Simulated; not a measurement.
**Computed properties of Si$_{2}$N$_{2}$O**

Si$_{2}$N$_{2}$O:
```
CELL_PARAMETERS angstrom
      4.46070    -2.75865     0.00000
      4.46070     2.75865     0.00000
      0.00000     0.00000     4.86515
ATOMIC_POSITIONS crystal
  Si 0.02568 0.32748 0.27106
  Si 0.97432 0.67252 0.77106
  Si 0.67252 0.97432 0.27106
  Si 0.32748 0.02568 0.77106
  N  0.09414 0.34221 0.61622
  N  0.90586 0.65779 0.11622
  N  0.65779 0.90586 0.61622
  N  0.34221 0.09414 0.11622
  O  0.78792 0.21208 0.21818
  O  0.21208 0.78792 0.71818
```

Space group Cmc2_1 (No. 36); conventional cell a = 8.921 Å, b = 5.517 Å, c = 4.865 Å, α = β = γ = 90.00°.

Method: plane-wave PAW PBEsol. The cell and atoms are relaxed at this level. Other levels are named where they apply.

Cell and energy:

```json
{
 "volume_per_atom": "11.97 Å³",
 "density": "2.78 g/cm³",
 "Formation energy from the elements (no fitted shifts)": "-165 kJ/mol of atoms"
}
```

Electronic structure:

```json
{
 "band_gap": "4.94 eV (direct)",
 "valence_band_maximum": "at Γ",
 "conduction_band_minimum": "at Γ",
 "electron_effective_mass": "0.43, 0.46, 0.49 mₑ (principal values)",
 "hole_effective_mass": "1.7, 2.6, 3.4 mₑ (principal values)",
 "HSE06 gap on the PBEsol cell": "6.54 eV"
}
```

Mechanics:

```json
{
 "Elastic constants (relaxed ions, GPa)": "C11 = 297, C22 = 228, C33 = 307, C12 = 72.9, C13 = 47.0, C23 = 31.5, C44 = 132, C55 = 57.4, C66 = 72.9",
 "mechanical_stability": "stable (all eigenvalues of C positive)",
 "hill_bulk_and_shear_moduli": "125 and 92.7 GPa",
 "Young's modulus": "223 GPa",
 "Poisson's ratio": "0.20",
 "debye_temperature_from_the_elastic_constants": "830 K",
 "Piezoelectric stress constants (proper, relaxed ions, C/m²)": "e15 = -0.18, e24 = -0.15, e31 = -0.24, e32 = -0.13, e33 = 0.37"
}
```

Dielectric response:

```json
{
 "Electronic dielectric constant ε∞ (DFPT)": "3.18 (xx), 3.44 (yy), 3.59 (zz)",
 "Born charges (a third of the trace)": "Si +3.33, N -2.34, O -1.99 e",
 "Largest static χ(2) component": "2.2 pm/V"
}
```

Charges:

```json
{
 "bader_charges": "Si +3.16, N -2.34, O -1.66 e"
}
```

Measured values beside these (the calculation is for a static lattice, so differences also hold thermal and zero-point effects unless the basis says static lattice):

```tsv
quantity	measured	PBEsol	basis and source
gap (eV)	5.40	4.94; HSE06 6.54	optical gap; temperature not stated; as given in arXiv:2009.06932
ΔH_f (eV/atom)	-1.96	-1.71	room temperature; 298 K; as given in McBride, Gordon, Reno, NASA TM-4513 (1993)
```

The first step of the workflow began from a Materials Project structure, measured or hypothetical; the Crystallography Open Database files this formula in space group No. 36, but the cells were not matched. Its standing as an ambient phase is unchecked. The PBEsol relaxation kept the symmetry of its start; whether a distortion lowers the energy is not shown. Signs of piezoelectric constants follow the polarity of the cell as given. The references are the lowest solids computed at this level, not always the standard phases (solids in place of the gases).

Potentials: the later of the program's two PAW sets.
